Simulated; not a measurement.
**Computed properties of Si2W**

Si2W:
```cif
data_Si2W
_chemical_formula_sum 'Si2 W1'
_space_group_name_H-M_alt 'P 1'
_space_group_IT_number 1
_cell_length_a 4.54867
_cell_length_b 4.54867
_cell_length_c 4.54867
_cell_angle_alpha 138.417
_cell_angle_beta 138.417
_cell_angle_gamma 60.266
loop_
_space_group_symop_operation_xyz
  'x, y, z'
loop_
_atom_site_label
_atom_site_type_symbol
_atom_site_fract_x
_atom_site_fract_y
_atom_site_fract_z
_atom_site_occupancy
Si1 Si 0.33457 0.33457 0.00000 1
Si2 Si 0.66543 0.66543 0.00000 1
W1 W 0.00000 0.00000 0.00000 1
```

Space group I4/mmm (No. 139), MoSi2 or CaC2 type; conventional cell a = 3.229 Å, b = 3.229 Å, c = 7.868 Å, α = 90.00°, β = 90.00°, γ = 90.00°.

Method: plane-wave PAW PBE. Structure relaxed to zero pressure with the same functional. Other levels are named where they apply.

Cell and energy:

```
Quantity                                                       Value
-----------------------------------------------------  -------------
Volume per atom                                             13.68 Å³
Density                                                   9.71 g/cm³
Formation energy from the elements (no fitted shifts)  -340 meV/atom
```

Electronic structure:

```
Property                                                                     Value
------------------------------------  --------------------------------------------
Electronic character                                             metallic (no gap)
Density of states at the Fermi level  0.07 states/eV per atom (mean over ±0.08 eV)
Gap with spin–orbit coupling                                       none (metallic)
```

Mechanics:

```
Item                                 Result
----------------------------------  -------
Bulk modulus (Birch–Murnaghan fit)  217 GPa
Pressure derivative B′                  4.4
```

Measured values beside these (the calculation is for a static lattice, so differences also hold thermal and zero-point effects unless the basis says static lattice):

| quantity | measured | PBE | basis and source |
|---|---|---|---|
| a (Å) | 3.214 | 3.229 | temperature not stated; as given in Orest Pavlosiuk, Przemysław Wojciech Swatek, Jian-Ping Wang et al., Physical review. B. (2022), arXiv:2202.05362 |
| c (Å) | 7.831 | 7.868 | temperature not stated; as given in Orest Pavlosiuk, Przemysław Wojciech Swatek, Jian-Ping Wang et al., Physical review. B. (2022), arXiv:2202.05362 |
| ΔH_f (eV/atom) | -0.28 | -0.34 | room temperature; 298 K; as given in Amanda Wang, Ryan Kingsbury, Matthew McDermott et al., Scientific Reports (2021), doi:10.1038/s41598-021-94550-5 |

The cell was relaxed with PBE under the symmetry of its start. The run is not spin-polarised. The references are the lowest solids computed at this level, not always the standard phases. Spin–orbit coupling is left out wherever it is not named.

Potentials: the earlier of the program's two PAW sets.
